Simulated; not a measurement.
With LDA in a plane-wave PAW code, TiPbO3 in the cubic perovskite structure (Pm-3m) relaxes to a = 3.884 Å. Pb has 12 nearest neighbours from 2.75 Å (cuboctahedral); Ti has 6 nearest neighbours from 1.94 Å (octahedral). Its formation energy from the elements is -2.43 eV/atom, with no fitted shifts.

It is gapped at this level: 1.51 eV (smallest direct gap 1.51 eV). The valence maximum lies at X and the conduction minimum at Γ. The hole mass is 0.21, 0.73, 0.73 mₑ (principal values).

The bulk modulus is 206 GPa. The relaxed-ion elastic constants in GPa are C11 = 347, C12 = 135, C44 = 105. The elastic constants imply a Debye temperature near 512 K. Perturbation theory gives ε∞ = 8.58. Born charges are Pb +3.92, Ti +7.21, O -3.71 e. The phonon dispersion is unstable, down to 147i cm⁻¹. Without the LO–TO term the highest mode at Γ lies at 504 cm^-1.

Measured, for comparison: a (Å) 3.930 [0 K or low temperature; 0 K; as given in D. I. Bilc, R. Orlando, R. Shaltaf et al., Physical Review B (2008), arXiv:0805.0753] against 3.884. The calculation is for a static lattice.

This is a known high-temperature phase of the composition, computed here at zero pressure and temperature. Symmetry was held in the LDA relaxation. The run is not spin-polarised. The references are the lowest solids computed at this level, not always the standard phases (solids in place of the gases). Spin–orbit coupling is left out wherever it is not named.

Potentials: the later of the program's two PAW sets.
